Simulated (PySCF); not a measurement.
# CS (carbon monosulfide): B3LYP/STO-6G

Aim: the energy change on altering one bond length of CS (carbon monosulfide) at B3LYP/STO-6G, from 2 runs. 

The calculation is run with PySCF 2.14.0.

**What was measured.**

From NIST CCCBDB, for the gas: dipole moment 1.98 D.

How close the calculation comes is told at the end.

## Step 1: The system as given

The species is CS (2 atoms), typed as a singlet with charge 0. As SMILES, `[C-]#[S+]`. Geometry: the measured bond length.

Bond lengths: C1–S2 1.535 Å.

## Step 2: The energy at B3LYP/STO-6G

Input file calc.py:

```python
from pyscf import gto, dft

mol = gto.Mole()
mol.atom = '''
C    0.000000   0.000000   0.000000
S    0.000000   0.000000   1.534941
'''
mol.basis = 'sto-6g'
mol.verbose = 4
mol.spin = 0
mol.max_memory = 1860
mol.build()

myscf = dft.RKS(mol, xc='b3lyp')
myscf.grids.level = 5
myscf.conv_tol = 1e-10
myscf.kernel()
if not myscf.converged:
    myscf = myscf.newton().run(myscf.mo_coeff, myscf.mo_occ)

e_tot = myscf.e_tot
print(f'total energy: {e_tot:.8f} hartree')
```

Started as:

```bash
OMP_NUM_THREADS=1 python calc.py
```

Standard output:

```text
PySCF version 2.14.0

[INPUT] num. atoms = 2
[INPUT] num. electrons = 22
[INPUT] charge = 0
[INPUT] spin (= nelec alpha-beta = 2S) = 0
[INPUT] symmetry False subgroup None
[INPUT] Mole.unit = angstrom
[INPUT] Symbol           X                Y                Z      unit          X                Y                Z       unit  Magmom
[INPUT]  1 C      0.000000000000   0.000000000000   0.000000000000 AA    0.000000000000   0.000000000000   0.000000000000 Bohr   0.0
[INPUT]  2 S      0.000000000000   0.000000000000   1.534941000000 AA    0.000000000000   0.000000000000   2.900618107366 Bohr   0.0

nuclear repulsion = 33.0963940948349
number of shells = 8
number of NR pGTOs = 84
number of NR cGTOs = 14
basis = sto-6g
ecp = {}

******** <class 'pyscf.dft.rks.RKS'> ********
method = RKS
initial guess = minao
damping factor = 0
level_shift factor = 0
DIIS = <class 'pyscf.scf.diis.CDIIS'>
diis_start_cycle = 1
diis_space = 8
diis_damp = 0
SCF conv_tol = 1e-10
SCF conv_tol_grad = None
SCF max_cycles = 50
direct_scf = True
direct_scf_tol = 1e-13
XC library pyscf.dft.libxc version 7.0.0
    S. Lehtola, C. Steigemann, M. J.T. Oliveira, and M. A.L. Marques.,  SoftwareX 7, 1–5 (2018)
XC functionals = b3lyp
    P. J. Stephens, F. J. Devlin, C. F. Chabalowski, and M. J. Frisch.,  J. Phys. Chem. 98, 11623 (1994)
radial grids:
    Treutler-Ahlrichs [JCP 102, 346 (1995); DOI:10.1063/1.469408] (M4) radial grids

becke partition: Becke, JCP 88, 2547 (1988); DOI:10.1063/1.454033
pruning grids: <function nwchem_prune>
grids dens level: 5
symmetrized grids: False
atomic radii adjust function: <function treutler_atomic_radii_adjust>
small_rho_cutoff = 0
Set gradient conv threshold to 1e-05
Initial guess from minao.
tot grids = 86032
init E= -434.683548628433
  HOMO = -0.249814838314704  LUMO = -0.0277836737489518  gap/eV = 6.04178
cycle= 1 E= -434.700403636971  delta_E= -0.0169  |g|= 0.0789  |ddm|= 2.22
  HOMO = -0.191058920728776  LUMO = 0.0542657150355243  gap/eV = 6.67562
cycle= 2 E= -434.696567104456  delta_E= 0.00384  |g|= 0.14  |ddm|= 0.293
  HOMO = -0.178234519639663  LUMO = 0.0636372567942755  gap/eV = 6.58167
cycle= 3 E= -434.702057257573  delta_E= -0.00549  |g|= 0.0466  |ddm|= 0.214
  HOMO = -0.182441228556346  LUMO = 0.0627412211642278  gap/eV = 6.67175
cycle= 4 E= -434.702763510314  delta_E= -0.000706  |g|= 0.000352  |ddm|= 0.0561
  HOMO = -0.182444006010551  LUMO = 0.0627727004992636  gap/eV = 6.67269
cycle= 5 E= -434.702763556936  delta_E= -4.66e-08  |g|= 0.000115  |ddm|= 0.000644
  HOMO = -0.18244984581717  LUMO = 0.0627683621669008  gap/eV = 6.67273
cycle= 6 E= -434.702763561031  delta_E= -4.09e-09  |g|= 3.69e-06  |ddm|= 0.000133
  HOMO = -0.182450007728242  LUMO = 0.0627681334915485  gap/eV = 6.67273
cycle= 7 E= -434.702763561035  delta_E= -4.26e-12  |g|= 1.7e-07  |ddm|= 4.75e-06
  HOMO = -0.182449961697669  LUMO = 0.0627681645752856  gap/eV = 6.67273
Extra cycle  E= -434.702763561035  delta_E= 1.14e-13  |g|= 4.93e-07  |ddm|= 7.73e-07
converged SCF energy = -434.702763561035
total energy: -434.70276356 hartree
```

It took 1.6 s on 1 thread of Arm Neoverse V1, shared host; peak memory 0.16 GiB.

## Step 3: The distorted shape at the same level

Input file calc.py:

```python
from pyscf import gto, dft

mol = gto.M(
    atom=[
    ('C', (0.000000, 0.000000, -0.306959)),
    ('S', (0.000000, 0.000000, 1.534941)),
],
    verbose=4,
    max_memory=1860,
    basis='sto-6g',
)

calc0 = dft.RKS(mol, xc='b3lyp')
calc0.conv_tol = 1e-10
calc0.grids.level = 5
calc0.kernel()
if not calc0.converged:
    calc0 = calc0.newton().run(calc0.mo_coeff, calc0.mo_occ)

energy = calc0.e_tot
print('E(%s) = %.9f' % ('B3LYP', energy))
```

Started as:

```bash
OMP_NUM_THREADS=1 python calc.py
```

Standard output:

```text
PySCF version 2.14.0

[INPUT] num. atoms = 2
[INPUT] num. electrons = 22
[INPUT] charge = 0
[INPUT] spin (= nelec alpha-beta = 2S) = 0
[INPUT] symmetry False subgroup None
[INPUT] Mole.unit = angstrom
[INPUT] Symbol           X                Y                Z      unit          X                Y                Z       unit  Magmom
[INPUT]  1 C      0.000000000000   0.000000000000  -0.306959000000 AA    0.000000000000   0.000000000000  -0.580068441470 Bohr   0.0
[INPUT]  2 S      0.000000000000   0.000000000000   1.534941000000 AA    0.000000000000   0.000000000000   2.900618107366 Bohr   0.0

nuclear repulsion = 27.5807656486889
number of shells = 8
number of NR pGTOs = 84
number of NR cGTOs = 14
basis = sto-6g
ecp = {}

******** <class 'pyscf.dft.rks.RKS'> ********
method = RKS
initial guess = minao
damping factor = 0
level_shift factor = 0
DIIS = <class 'pyscf.scf.diis.CDIIS'>
diis_start_cycle = 1
diis_space = 8
diis_damp = 0
SCF conv_tol = 1e-10
SCF conv_tol_grad = None
SCF max_cycles = 50
direct_scf = True
direct_scf_tol = 1e-13
XC library pyscf.dft.libxc version 7.0.0
    S. Lehtola, C. Steigemann, M. J.T. Oliveira, and M. A.L. Marques.,  SoftwareX 7, 1–5 (2018)
XC functionals = b3lyp
    P. J. Stephens, F. J. Devlin, C. F. Chabalowski, and M. J. Frisch.,  J. Phys. Chem. 98, 11623 (1994)
radial grids:
    Treutler-Ahlrichs [JCP 102, 346 (1995); DOI:10.1063/1.469408] (M4) radial grids

becke partition: Becke, JCP 88, 2547 (1988); DOI:10.1063/1.454033
pruning grids: <function nwchem_prune>
grids dens level: 5
symmetrized grids: False
atomic radii adjust function: <function treutler_atomic_radii_adjust>
small_rho_cutoff = 0
Set gradient conv threshold to 1e-05
[... 1 set-up line as earlier in the session ...]
tot grids = 86032
init E= -434.324589600049
  HOMO = -0.243025957852705  LUMO = -0.0552989102893436  gap/eV = 5.10831
cycle= 1 E= -434.53341025299  delta_E= -0.209  |g|= 0.529  |ddm|= 2.05
  HOMO = -0.226781587359275  LUMO = 0.0330381415578282  gap/eV = 7.07005
cycle= 2 E= -431.935545525182  delta_E=  2.6  |g|= 2.28  |ddm|=  3.5
  HOMO = -0.177947072503498  LUMO = 0.03330770665903  gap/eV = 5.74854
cycle= 3 E= -434.598027205314  delta_E= -2.66  |g|= 0.363  |ddm|= 3.32
  HOMO = -0.179073633153637  LUMO = 0.0327423879618954  gap/eV = 5.76381
cycle= 4 E= -434.606941272738  delta_E= -0.00891  |g|= 0.331  |ddm|= 0.0466
  HOMO = -0.18365595319951  LUMO = 0.024874696552145  gap/eV = 5.67441
cycle= 5 E= -434.637242742694  delta_E= -0.0303  |g|= 0.168  |ddm|= 0.209
  HOMO = -0.180600747232916  LUMO = 0.0195257323579287  gap/eV = 5.44572
cycle= 6 E= -434.646686921325  delta_E= -0.00944  |g|= 0.0226  |ddm|= 0.169
  HOMO = -0.180419778447474  LUMO = 0.0189179625387495  gap/eV = 5.42426
cycle= 7 E= -434.646848655847  delta_E= -0.000162  |g|= 0.00347  |ddm|= 0.021
  HOMO = -0.180361042155248  LUMO = 0.0188315164732843  gap/eV = 5.42031
cycle= 8 E= -434.646852261454  delta_E= -3.61e-06  |g|= 0.000879  |ddm|= 0.00281
  HOMO = -0.180347108694804  LUMO = 0.0188063089160912  gap/eV = 5.41924
cycle= 9 E= -434.646852507223  delta_E= -2.46e-07  |g|= 6.3e-05  |ddm|= 0.000885
  HOMO = -0.180346013747168  LUMO = 0.0188043634473279  gap/eV = 5.41916
cycle= 10 E= -434.646852508489  delta_E= -1.27e-09  |g|= 1.38e-06  |ddm|= 6.67e-05
  HOMO = -0.180345992479975  LUMO = 0.0188043252514866  gap/eV = 5.41916
cycle= 11 E= -434.646852508489  delta_E= -6.82e-13  |g|= 1.66e-07  |ddm|= 1.31e-06
  HOMO = -0.180345976272316  LUMO = 0.0188042923230885  gap/eV = 5.41915
Extra cycle  E= -434.646852508489  delta_E= 3.41e-13  |g|= 8.42e-07  |ddm|= 1.11e-06
converged SCF energy = -434.646852508489
E(B3LYP) = -434.646852508
```

Wall time 1.9 s (1 thread of Arm Neoverse V1, shared host); peak memory 0.16 GiB.

## Step 4: Outcome

At B3LYP/STO-6G:

```
                                                         quantity          value
                                        first shape: total energy  -434.70276 Eh
                                       first shape: dipole moment         1.55 D
                                         first shape: HOMO energy       -4.96 eV
                                         first shape: LUMO energy        1.71 eV
                                       first shape: HOMO–LUMO gap        6.67 eV
                                    distorted shape: total energy  -434.64685 Eh
                                   distorted shape: dipole moment         0.66 D
                                     distorted shape: HOMO energy       -4.91 eV
                                     distorted shape: LUMO energy        0.51 eV
                                   distorted shape: HOMO–LUMO gap        5.42 eV
energy change with the C1–S2 bond stretched from 1.535 to 1.842 Å       1.521 eV
```

In words: With the C1–S2 bond stretched from 1.535 to 1.842 Å the energy rises by 1.52 eV (35 kcal/mol). The first shape isn't relaxed at this level, so the change isn't measured from a minimum. Experiment gives 1.98 D for the dipole moment (NIST CCCBDB), so the computed value is 0.43 D (22 %) too low.
